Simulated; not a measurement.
# CO (triplet): from Hartree-Fock to the top rungs at distance O1–C2 = 1.617 Å, 6-31G

How much of the correlation energy of CO (triplet) does each wave-function method recover here?

Computed with an electronic-structure code, Gaussian basis. Level: 6-31G, core rule «outside noble gas», up to 2 orbitals frozen.

Plan: UHF; CCSD(T) on ROHF; CCSD(T) on UHF; BCCD(T) on ROHF; CISD as a restricted active space (open shells left free, so some higher excitations enter); CCSDT(Q) on ROHF; CCSDT(Q) on UHF; CISDTQ; CCSDTQ on ROHF; CCSDTQ on UHF; CASSCF and MRCISD+Q, 4 electrons in 4 orbitals; CASSCF and NEVPT2, 4 electrons in 4 orbitals; CASSCF and MRCISD+Q, 10 electrons in 8 orbitals; CASSCF and NEVPT2, 10 electrons in 8 orbitals; Full CI.

22 further runs of the same task are left out: 1 for a known fault of the program, 16 that didn't finish, 5 set aside as unsound or not needed. Runs told in other sessions of the task aren't counted.

### 1 What is computed

The geometry derives from a PBE0/def2-TZVP stationary point (not a proven minimum). One bond is set to the value named and the two fragments are kept rigid.

2 atoms, charge 0, spin multiplicity 3.

Atoms are counted from 1 here; the program's logs count them from 0.

No contacts short enough for the rule that draws bonds.

In the tables R marks a restricted open-shell determinant and U an unrestricted one; 'pair' is the active space of 4 electrons in 4 orbitals; 'valence' is the active space of 10 electrons in 8 orbitals; energies count from the table's Hartree-Fock row.

### 2 UHF

in.yaml reads:

```yaml
crystal:
  periodic: [false, false, false]
  atoms:
    - {symbol: O, position_ang: [0.000000, 0.000000, 0.000000]}
    - {symbol: C, position_ang: [0.000000, 0.000000, 1.617000]}
basis:
  gaussian: {orbitals: 6-31G}
magnetization: {spin_polarized: true, initial_magnetization: 2}
hamiltonian: {xc: hf}
output: {orbitals: {seedname: orbitals}}
```

Run with:

```bash
$ dft run in.yaml --threads 1 --pin off --events-out ev --progress --plain --max-ram 2393MiB
```

Standard output:

```text
Functional definition: HF
  name "HF"
  cite "Fock, Z. Phys. 61, 126 (1930) doi:10.1007/BF01340294"
  parent pbe
  exchange = exact_x
  correlation = 0
202 factors; integrals over basis functions are off by at most 2.3e-4 eV
mean field evaluation 1: about -3055.8036 eV, gradient 2.2e1 eV
mean field evaluation 2: about -3055.8104 eV, gradient 2.2e1 eV
mean field evaluation 4: about -3058.7341 eV, gradient 2.9e0 eV
mean field evaluation 8: about -3058.9370 eV, gradient 2.3e-1 eV
mean field evaluation 16: about -3059.0324 eV, gradient 8.3e-1 eV
mean field evaluation 32: about -3060.1297 eV, gradient 9.9e-2 eV
mean field evaluation 64: about -3060.4085 eV, gradient 3.4e-1 eV
mean field evaluation 96: about -3060.2795 eV, gradient 1.5e0 eV
mean field evaluation 128: about -3060.1330 eV, gradient 1.5e-1 eV
mean field evaluation 160: about -3060.1318 eV, gradient 1.2e-3 eV
mean field evaluation 192: about -3058.9436 eV, gradient 1.9e-2 eV
mean field evaluation 224: about -3054.9274 eV, gradient 2.4e-1 eV
mean field -3060.42593212 eV, -112.4685785742 hartree, gradient 1.8e-5 eV, S^2 2.024744; 10 other end points of the search recorded, 0 dependent functions left out
reference -3060.42593212 eV, -112.4685785742 hartree; 8, 6 occupied and 10, 12 virtual orbitals, 202 factors
Total energy: -3060.42593212 eV, -112.4685785742 hartree
```

Wall time 0.3 s (1 thread of Arm Neoverse V1, shared host).

From the report: ⟨S²⟩ of the determinant 2.025 (pure triplet: 2.00).

### 3 CCSD(T) on ROHF

in.yaml reads:

```yaml
crystal:
  periodic: [false, false, false]
  atoms:
    - {symbol: O, position_ang: [0.000000, 0.000000, 0.000000]}
    - {symbol: C, position_ang: [0.000000, 0.000000, 1.617000]}
basis:
  gaussian: {orbitals: 6-31G}
magnetization: {spin_polarized: false, initial_magnetization: 2}
correlation: {method: ccsd_t, electrons: outside_noble_gas}
output: {forces: true}
```

Launched as before.

Standard output, cut to the lines that bear on the results:

```text
Functional definition: HF
  name "HF"
  cite "Fock, Z. Phys. 61, 126 (1930) doi:10.1007/BF01340294"
  parent pbe
[...]
202 factors; integrals over basis functions are off by at most 2.3e-4 eV
[...]
mean field -3060.35189812 eV, -112.4658578748 hartree, gradient 2.4e-6 eV, S^2 2.000000; 13 other end points of the search recorded, 0 dependent functions left out
[...]
determinant -3060.35189812 eV, -112.4658578748 hartree, with singles and doubles -3064.95080261 eV, -112.6348644976 hartree
determinant -3060.03872461 eV, -112.4543489605 hartree, with singles and doubles -3064.57376948 eV, -112.6210087857 hartree
determinant -3058.67720917 eV, -112.4043141910 hartree, with singles and doubles -3064.27897307 eV, -112.6101752173 hartree
determinant -3060.35189812 eV, -112.4658578748 hartree, with singles and doubles -3064.97389168 eV, -112.6357130052 hartree
determinant -3060.03872461 eV, -112.4543489605 hartree, with singles and doubles -3064.57676443 eV, -112.6211188480 hartree
2 core orbitals not correlated: weight in the atoms' cores, before any rotation towards them, 1.000 or more for the frozen orbitals, at most 0.000 for the correlated occupied ones
reference -3060.35189812 eV, -112.4658578748 hartree; 6, 4 occupied and 10, 12 virtual orbitals, 202 factors
second order -3.93499271 eV of doubles, -0.02870813 eV of singles
cycle   1  -4.62199218 eV  change    1.4e-6 eV  update   2.0e-6
[...]
cycle   5  -4.62199353 eV  change    2.2e-7 eV  update   3.0e-7
perturbative correction -0.21649937 eV, -0.0079562051 hartree
WARN: the results are in doubt because among natural orbitals full CI differs from the method by -0.131 eV
[...]
Total energy: -3065.19039102 eV, -112.6436692093 hartree
Atom 0 at     0.000000     0.000000     0.000000 Å, force    -0.000000    -0.000000     2.651956 eV/Å
Atom 1 at     0.000000     0.000000     1.617000 Å, force    -0.000000    -0.000000    -2.651956 eV/Å
Dipole moment:     0.000000     0.000000     0.066393 e Å
In doubt: among natural orbitals full CI differs from the method by -0.131 eV
```

Wall time 1.4 s (1 thread of Arm Neoverse V1, shared host).

From the report: correlation -4.8385 eV; T1 0.039; largest double amplitude 0.12. Mind the lines of doubt at the end of the log.

### 4 CCSD(T) on UHF

Edit in.yaml of step 3 so:

```diff
@@ -7,3 +7,3 @@
   gaussian: {orbitals: 6-31G}
-magnetization: {spin_polarized: false, initial_magnetization: 2}
+magnetization: {spin_polarized: true, initial_magnetization: 2}
 correlation: {method: ccsd_t, electrons: outside_noble_gas}
```

Same command.

Standard output, cut to the lines that bear on the results:

```text
Functional definition: HF
  name "HF"
  cite "Fock, Z. Phys. 61, 126 (1930) doi:10.1007/BF01340294"
  parent pbe
[...]
202 factors; integrals over basis functions are off by at most 2.3e-4 eV
[...]
mean field -3060.42593212 eV, -112.4685785742 hartree, gradient 8.3e-6 eV, S^2 2.024744; 23 other end points of the search recorded, 0 dependent functions left out
determinant -3060.42593212 eV, -112.4685785742 hartree, with singles and doubles -3064.95049674 eV, -112.6348532571 hartree
determinant -3060.13180099 eV, -112.4577694545 hartree, with singles and doubles -3064.57408771 eV, -112.6210204803 hartree
determinant -3059.63075369 eV, -112.4393563061 hartree, with singles and doubles -3064.32444800 eV, -112.6118463905 hartree
determinant -3058.94361802 eV, -112.4141045356 hartree, with singles and doubles -3064.30390545 eV, -112.6110914657 hartree
[...]
2 core orbitals not correlated: weight in the atoms' cores, before any rotation towards them, 1.000 or more for the frozen orbitals, at most 0.000 for the correlated occupied ones
reference -3060.42593212 eV, -112.4685785742 hartree; 6, 4 occupied and 10, 12 virtual orbitals, 202 factors
second order -3.88717659 eV of doubles, -0.00000000 eV of singles
cycle   1  -4.54926374 eV  change    2.1e-6 eV  update   2.3e-6
[...]
cycle   6  -4.54926464 eV  change    7.2e-7 eV  update   2.9e-7
perturbative correction -0.21535254 eV, -0.0079140597 hartree
WARN: the results are in doubt because among natural orbitals full CI differs from the method by -0.132 eV
[...]
Total energy: -3065.19054930 eV, -112.6436750259 hartree
Atom 0 at     0.000000     0.000000     0.000000 Å, force     0.000000    -0.000000     2.667297 eV/Å
Atom 1 at     0.000000     0.000000     1.617000 Å, force     0.000000     0.000000    -2.667296 eV/Å
Dipole moment:     0.000000    -0.000000     0.065997 e Å
In doubt: among natural orbitals full CI differs from the method by -0.132 eV
```

Run time: 1.7 s. Hardware: 1 thread of Arm Neoverse V1, shared host.

From the report: ⟨S²⟩ of the determinant 2.025 (pure triplet: 2.00); correlation -4.7646 eV; T1 0.038; largest double amplitude 0.12. Mind the lines of doubt at the end of the log.

### 5 BCCD(T) on ROHF

in.yaml reads:

```yaml
crystal:
  periodic: [false, false, false]
  atoms:
    - {symbol: O, position_ang: [0.000000, 0.000000, 0.000000]}
    - {symbol: C, position_ang: [0.000000, 0.000000, 1.617000]}
basis:
  gaussian: {orbitals: 6-31G}
magnetization: {spin_polarized: false, initial_magnetization: 2}
correlation: {method: bccd_t, electrons: outside_noble_gas}
```

Same command.

Standard output, cut to the lines that bear on the results:

```text
Functional definition: HF
  name "HF"
  cite "Fock, Z. Phys. 61, 126 (1930) doi:10.1007/BF01340294"
  parent pbe
[...]
202 factors; integrals over basis functions are off by at most 2.3e-4 eV
[...]
mean field -3060.35189812 eV, -112.4658578748 hartree, gradient 2.4e-6 eV, S^2 2.000000; 13 other end points of the search recorded, 0 dependent functions left out
[...]
determinant -3060.35189812 eV, -112.4658578748 hartree, with singles and doubles -3064.95080261 eV, -112.6348644976 hartree
determinant -3060.03872461 eV, -112.4543489605 hartree, with singles and doubles -3064.57376948 eV, -112.6210087857 hartree
determinant -3058.67720917 eV, -112.4043141910 hartree, with singles and doubles -3064.27897307 eV, -112.6101752173 hartree
determinant -3060.35189812 eV, -112.4658578748 hartree, with singles and doubles -3064.97389168 eV, -112.6357130052 hartree
determinant -3060.03872461 eV, -112.4543489605 hartree, with singles and doubles -3064.57676443 eV, -112.6211188480 hartree
2 core orbitals not correlated: weight in the atoms' cores, before any rotation towards them, 1.000 or more for the frozen orbitals, at most 0.000 for the correlated occupied ones
reference -3060.35189812 eV, -112.4658578748 hartree; 6, 4 occupied and 10, 12 virtual orbitals, 202 factors
second order -3.93499271 eV of doubles, -0.02870813 eV of singles
cycle   1  -4.55476911 eV  change    6.7e-2 eV  update   2.8e-2
[...]
cycle  16  -4.55786631 eV  change    1.7e-6 eV  update   2.2e-6
perturbative correction -0.28836963 eV, -0.0105973885 hartree
WARN: the results are in doubt because among natural orbitals full CI differs from the method by -0.133 eV
Total energy: -3065.19813406 eV, -112.6439537609 hartree
In doubt: among natural orbitals full CI differs from the method by -0.133 eV
```

Run time: 1.4 s. Hardware: 1 thread of Arm Neoverse V1, shared host.

From the report: correlation -4.8462 eV; largest double amplitude 0.13. Mind the lines of doubt at the end of the log.

### 6 CISD as a restricted active space (open shells left free, so some higher excitations enter)

Edit in.yaml of step 5 so:

```diff
@@ -8,2 +8,2 @@
 magnetization: {spin_polarized: false, initial_magnetization: 2}
-correlation: {method: bccd_t, electrons: outside_noble_gas}
+correlation: {active_space: {ras: {orbitals: [4, 2, 10], electrons: 10, max_holes: 2, max_particles: 2}, fixed_orbitals: true}}
```

Same command.

Standard output, cut to the lines that bear on the results:

```text
Functional definition: HF
  name "HF"
  cite "Fock, Z. Phys. 61, 126 (1930) doi:10.1007/BF01340294"
  parent pbe
[...]
202 factors; integrals over basis functions are off by at most 2.3e-4 eV
[...]
mean field -3060.35189812 eV, -112.4658578748 hartree, gradient 2.4e-6 eV, S^2 2.000000; 13 other end points of the search recorded, 0 dependent functions left out
reference -3060.35189812 eV, -112.4658578748 hartree; 8, 6 occupied and 10, 12 virtual orbitals, 202 factors
state -3064.74957115 eV, -112.6274693778 hartree
Total energy: -3064.74957115 eV, -112.6274693778 hartree
```

Run time: 0.78 s. Hardware: 1 thread of Arm Neoverse V1, shared host.

From the report: 4,580 determinants.

### 7 CCSDT(Q) on ROHF

Edit in.yaml of step 6 so:

```diff
@@ -8,2 +8,2 @@
 magnetization: {spin_polarized: false, initial_magnetization: 2}
-correlation: {active_space: {ras: {orbitals: [4, 2, 10], electrons: 10, max_holes: 2, max_particles: 2}, fixed_orbitals: true}}
+correlation: {method: ccsdt_q, electrons: outside_noble_gas}
```

The command is unchanged.

Standard output, cut to the lines that bear on the results:

```text
Functional definition: HF
  name "HF"
  cite "Fock, Z. Phys. 61, 126 (1930) doi:10.1007/BF01340294"
  parent pbe
[...]
343 factors; integrals over basis functions are off by at most 2.6e-8 eV
[...]
mean field -3060.35203612 eV, -112.4658629464 hartree, gradient 2.8e-6 eV, S^2 2.000000; 13 other end points of the search recorded, 0 dependent functions left out
[...]
determinant -3060.35203612 eV, -112.4658629464 hartree, with singles and doubles -3064.95098991 eV, -112.6348713809 hartree
determinant -3060.03886707 eV, -112.4543541959 hartree, with singles and doubles -3064.57397137 eV, -112.6210162051 hartree
determinant -3058.67740292 eV, -112.4043213112 hartree, with singles and doubles -3064.27921288 eV, -112.6101840303 hartree
determinant -3060.35203612 eV, -112.4658629464 hartree, with singles and doubles -3064.97407784 eV, -112.6357198464 hartree
determinant -3060.03886707 eV, -112.4543541959 hartree, with singles and doubles -3064.57696670 eV, -112.6211262814 hartree
2 core orbitals not correlated: weight in the atoms' cores, before any rotation towards them, 1.000 or more for the frozen orbitals, at most 0.000 for the correlated occupied ones
reference -3060.35203612 eV, -112.4658629464 hartree; 6, 4 occupied and 10, 12 virtual orbitals, 343 factors
second order -3.93507577 eV of doubles, -0.02870916 eV of singles
cycle   1  -4.14975530 eV  change   -1.8e-1 eV  update   1.2e-1
[...]
cycle  36  -5.07732423 eV  change   -1.7e-7 eV  update   1.1e-7
perturbative correction -0.07314581 eV, -0.0026880591 hartree
WARN: these amplitudes may be one of several solutions (largest doubles amplitude 0.74, level shift 0.00 eV)
Total energy: -3065.50250617 eV, -112.6551392294 hartree
```

Wall time 4.9 s (1 thread of Arm Neoverse V1, shared host).

From the report: correlation -5.1505 eV; T1 0.050; largest double amplitude 0.74. The report flags that the cluster equations may have other roots.

### 8 CCSDT(Q) on UHF

Edit in.yaml of step 7 so:

```diff
@@ -7,3 +7,3 @@
   gaussian: {orbitals: 6-31G}
-magnetization: {spin_polarized: false, initial_magnetization: 2}
+magnetization: {spin_polarized: true, initial_magnetization: 2}
 correlation: {method: ccsdt_q, electrons: outside_noble_gas}
```

Same command.

Standard output, cut to the lines that bear on the results:

```text
Functional definition: HF
  name "HF"
  cite "Fock, Z. Phys. 61, 126 (1930) doi:10.1007/BF01340294"
  parent pbe
[...]
343 factors; integrals over basis functions are off by at most 2.6e-8 eV
[...]
mean field -3060.42607754 eV, -112.4685839183 hartree, gradient 8.3e-6 eV, S^2 2.024750; 23 other end points of the search recorded, 0 dependent functions left out
determinant -3060.42607754 eV, -112.4685839183 hartree, with singles and doubles -3064.95068392 eV, -112.6348601357 hartree
determinant -3060.13195204 eV, -112.4577750056 hartree, with singles and doubles -3064.57428994 eV, -112.6210279122 hartree
determinant -3059.63091493 eV, -112.4393622313 hartree, with singles and doubles -3064.32466864 eV, -112.6118544986 hartree
determinant -3058.94381590 eV, -112.4141118076 hartree, with singles and doubles -3064.30414514 eV, -112.6111002738 hartree
[...]
determinant -3057.34951577 eV, -112.3555223588 hartree, with singles and doubles -3061.37076354 eV, -112.5033004884 hartree
determinant -3060.42607754 eV, -112.4685839183 hartree, with singles and doubles -3064.97538341 eV, -112.6357678253 hartree
determinant -3060.13195204 eV, -112.4577750056 hartree, with singles and doubles -3064.57795831 eV, -112.6211627223 hartree
2 core orbitals not correlated: weight in the atoms' cores, before any rotation towards them, 1.000 or more for the frozen orbitals, at most 0.000 for the correlated occupied ones
reference -3060.42607754 eV, -112.4685839183 hartree; 6, 4 occupied and 10, 12 virtual orbitals, 343 factors
second order -3.88724689 eV of doubles, -0.00000000 eV of singles
cycle   1  -4.06696453 eV  change   -1.8e-1 eV  update   1.2e-1
[...]
cycle  45  -5.00514193 eV  change    6.4e-8 eV  update   7.0e-8
perturbative correction -0.09151193 eV, -0.0033630012 hartree
WARN: these amplitudes may be one of several solutions (largest doubles amplitude 0.74, level shift 0.00 eV)
Total energy: -3065.52273139 eV, -112.6558824928 hartree
```

It took 5.5 s on 1 thread of Arm Neoverse V1, shared host.

From the report: ⟨S²⟩ of the determinant 2.025 (pure triplet: 2.00); correlation -5.0967 eV; T1 0.050; largest double amplitude 0.74. The report flags that the cluster equations may have other roots.

### 9 CISDTQ

in.yaml reads:

```yaml
crystal:
  periodic: [false, false, false]
  atoms:
    - {symbol: O, position_ang: [0.000000, 0.000000, 0.000000]}
    - {symbol: C, position_ang: [0.000000, 0.000000, 1.617000]}
basis:
  gaussian: {orbitals: 6-31G}
magnetization: {spin_polarized: false, initial_magnetization: 2}
correlation: {active_space: {ras: {orbitals: [4, 2, 10], electrons: 10, max_holes: 4, max_particles: 4}, fixed_orbitals: true}}
```

Same command.

Standard output, cut to the lines that bear on the results:

```text
Functional definition: HF
  name "HF"
  cite "Fock, Z. Phys. 61, 126 (1930) doi:10.1007/BF01340294"
  parent pbe
[...]
202 factors; integrals over basis functions are off by at most 2.3e-4 eV
[...]
mean field -3060.35189812 eV, -112.4658578748 hartree, gradient 2.4e-6 eV, S^2 2.000000; 13 other end points of the search recorded, 0 dependent functions left out
reference -3060.35189812 eV, -112.4658578748 hartree; 8, 6 occupied and 10, 12 virtual orbitals, 202 factors
state -3065.43929924 eV, -112.6528164177 hartree
Total energy: -3065.43929924 eV, -112.6528164177 hartree
```

It took 5.5 s on 1 thread of Arm Neoverse V1, shared host.

From the report: 327,510 determinants.

### 10 CCSDTQ on ROHF

Edit in.yaml of step 9 so:

```diff
@@ -8,2 +8,2 @@
 magnetization: {spin_polarized: false, initial_magnetization: 2}
-correlation: {active_space: {ras: {orbitals: [4, 2, 10], electrons: 10, max_holes: 4, max_particles: 4}, fixed_orbitals: true}}
+correlation: {method: ccsdtq, electrons: outside_noble_gas}
```

Same command.

Standard output, cut to the lines that bear on the results:

```text
Functional definition: HF
  name "HF"
  cite "Fock, Z. Phys. 61, 126 (1930) doi:10.1007/BF01340294"
  parent pbe
[...]
343 factors; integrals over basis functions are off by at most 2.6e-8 eV
[...]
mean field -3060.35203612 eV, -112.4658629464 hartree, gradient 2.8e-6 eV, S^2 2.000000; 13 other end points of the search recorded, 0 dependent functions left out
[...]
determinant -3060.35203612 eV, -112.4658629464 hartree, with singles and doubles -3064.95098991 eV, -112.6348713809 hartree
determinant -3060.03886707 eV, -112.4543541959 hartree, with singles and doubles -3064.57397137 eV, -112.6210162051 hartree
determinant -3058.67740292 eV, -112.4043213112 hartree, with singles and doubles -3064.27921288 eV, -112.6101840303 hartree
determinant -3060.35203612 eV, -112.4658629464 hartree, with singles and doubles -3064.97407784 eV, -112.6357198464 hartree
determinant -3060.03886707 eV, -112.4543541959 hartree, with singles and doubles -3064.57696670 eV, -112.6211262814 hartree
2 core orbitals not correlated: weight in the atoms' cores, before any rotation towards them, 1.000 or more for the frozen orbitals, at most 0.000 for the correlated occupied ones
reference -3060.35203612 eV, -112.4658629464 hartree; 6, 4 occupied and 10, 12 virtual orbitals, 343 factors
second order -3.93507577 eV of doubles, -0.02870916 eV of singles
cycle   1  -4.14975530 eV  change   -1.8e-1 eV  update   1.2e-1
[...]
cycle  36  -5.14672708 eV  change    8.3e-7 eV  update   3.5e-7
WARN: these amplitudes may be one of several solutions (largest doubles amplitude 0.88, level shift 0.00 eV)
Total energy: -3065.49876320 eV, -112.6550016781 hartree
```

Wall time 55 s (1 thread of Arm Neoverse V1, shared host); peak memory 0.37 GiB.

From the report: correlation -5.1467 eV; T1 0.051; largest double amplitude 0.88. The report flags that the cluster equations may have other roots.

[end of part 1 of 2]
